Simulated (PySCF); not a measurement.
# SiO (SMILES O=[Si]) at r2SCAN/def2-TZVPPD

What is the vertical singlet–triplet gap of SiO at r2SCAN/def2-TZVPPD? Input form: a Python script.

The calculation is run with PySCF 2.14.0.

5 further runs of the same task are left out: 5 set aside as unsound or not needed.

**What is known from experiment.**

The adiabatic ionisation energy of gaseous SiO is estimated as $11.59 \pm 0.01$ eV from 1+1 REMPI of a laser-ablated plume in a Paul trap, allowing for a lowering of the threshold by the trap field of at most about 17 meV [1]. An earlier photoelectron value, quoted in the same work, is $11.61 \pm 0.01$ eV [1]. The two agree within their uncertainties, though the photoelectron value is reported to disagree with an earlier fit to a Rydberg series [1].

The $A\,^1\Pi \leftarrow X\,^1\Sigma^+$ absorption of SiO in solid neon is a vibrational progression that starts at about 235 nm at 6 K [2] and extends to shorter wavelengths. A very weak progression from laser-vaporised $\mathrm{Mg_2SiO_4}$, also in neon, originates at 234 nm at 6.3 K [3]. In the gas, REMPI places the (5,0) band at 213.977 nm and the (6,0) band at 210.47 nm [1]. These are origins and single vibronic bands, not vertical excitation energies.

The Si–O stretching fundamental in solid neon lies at 1228 $\mathrm{cm^{-1}}$ at 6.3 K [3]; a second study, at 6.5 K, finds 1228.5 $\mathrm{cm^{-1}}$ in one experiment and 1228.0 $\mathrm{cm^{-1}}$ in the others [4]. Anharmonicity puts the harmonic wavenumber of the free molecule roughly 12 $\mathrm{cm^{-1}}$ above its fundamental.

Sources

[1] "IP determination and 1+1 REMPI spectrum of SiO at 210-220 nm with implications for SiO$^{+}$ ion trap loading" (2017, arXiv:1710.08905)
[2] "Formation of silicon oxide grains at low temperature" (2013, arXiv:1312.5517)
[3] "Cold condensation of dust in the ISM" (2015, arXiv:1502.00388)
[4] "Separate silicate and carbonaceous solids formed from mixed atomic and molecular species diffusing in neon ice" (2020, arXiv:2002.10728)

The runs below aren't set against these values.

## Step 1: The system as given

SiO: 2 atoms, total charge 0, spin state singlet. As SMILES, `O=[Si]`. The shape is that of a PBE0-D4/def2-TZVP optimisation.

Bond lengths: O1–Si2 1.509 Å.

## Step 2: A single-point energy at r2SCAN/def2-TZVPPD

The input, mol.xyz:

```xyz
2

O     -0.640700     0.231500    -0.324000
Si     0.640700    -0.231500     0.324000
```

The input, input.py:

```python
from pyscf import gto, dft

system = gto.M(
    atom='mol.xyz',
    max_memory=1860,
    verbose=3,
    basis='def2-tzvppd',
)

mf = dft.RKS(system)
mf.xc = 'r2scan'
mf.grids.level = 5
mf.conv_tol = 1e-10
mf.kernel()
if not mf.converged:
    mf = mf.newton().run(mf.mo_coeff, mf.mo_occ)

energy = mf.e_tot
print('E(%s) = %.9f' % ('R2SCAN', energy))
```

Command:

```bash
$ OMP_NUM_THREADS=1 python input.py
```

Standard output:

```text
converged SCF energy = -364.69935848637
E(R2SCAN) = -364.699358486
```

Wall time 12 s (1 thread of Arm Neoverse V1, shared host); peak memory 0.45 GiB.

## Step 3: The triplet, same level

The input, geometry.xyz:

```xyz
2

O     -0.640700     0.231500    -0.324000
Si     0.640700    -0.231500     0.324000
```

The input, run.py:

```python
from pyscf import gto, dft

mol = gto.M(
    atom='geometry.xyz',
    basis='def2-tzvppd',
    charge=0,
    spin=2,
    max_memory=1860,
    verbose=3,
)

ks = dft.UKS(mol)
ks.xc = 'r2scan'
ks.grids.level = 5
ks.conv_tol = 1e-10
ks.kernel()
if not ks.converged:
    ks = ks.newton().run(ks.mo_coeff, ks.mo_occ)

e_final = ks.e_tot
print('Final energy', e_final)
```

Command:

```bash
$ OMP_NUM_THREADS=1 python run.py
```

Standard output:

```text
WARN: HOMO -0.102982544303361 >= LUMO -0.308309005417613

WARN: HOMO -0.0107963145754921 >= LUMO -0.0621149631485522

WARN: HOMO -0.16103050508972 >= LUMO -0.25164820371571

WARN: HOMO -0.155753078080787 >= LUMO -0.240350191738315

WARN: HOMO -0.152473107580899 >= LUMO -0.242032528014363

WARN: HOMO -0.153110604706838 >= LUMO -0.245459071312695

WARN: HOMO -0.15284497106247 >= LUMO -0.245543311621937

WARN: HOMO -0.152532526153015 >= LUMO -0.245174271515054

WARN: HOMO -0.15271798929541 >= LUMO -0.245305370364889

WARN: HOMO -0.152669337085232 >= LUMO -0.24528752425698

WARN: HOMO -0.15267151600487 >= LUMO -0.245315476864512

WARN: HOMO -0.152666486326571 >= LUMO -0.245325473219019

WARN: HOMO -0.152666342010994 >= LUMO -0.24532800034801

WARN: HOMO -0.152666180287965 >= LUMO -0.245327768543696

converged SCF energy = -364.558773275706  <S^2> = 2.0097441  2S+1 = 3.0064891
Final energy -364.5587732757056
```

It took 26 s on 1 thread of Arm Neoverse V1, shared host; peak memory 0.46 GiB.

## Step 4: Summary of results

Level: r2SCAN/def2-TZVPPD.

| quantity | value |
| --- | --- |
| singlet: total energy | -364.69936 Eh |
| singlet: dipole moment | 2.94 D |
| singlet: HOMO energy | -7.75 eV |
| singlet: LUMO energy | -2.70 eV |
| singlet: HOMO–LUMO gap | 5.05 eV |
| triplet: total energy | -364.55877 Eh |
| triplet: dipole moment | 2.48 D |
| triplet: HOMO energy (highest over α and β) | -4.15 eV |
| triplet: ⟨S²⟩ | 2.010 |
| vertical energy of the triplet above the singlet | 3.826 eV |

At this shape the triplet lies 3.83 eV (369 kJ/mol) above the singlet.
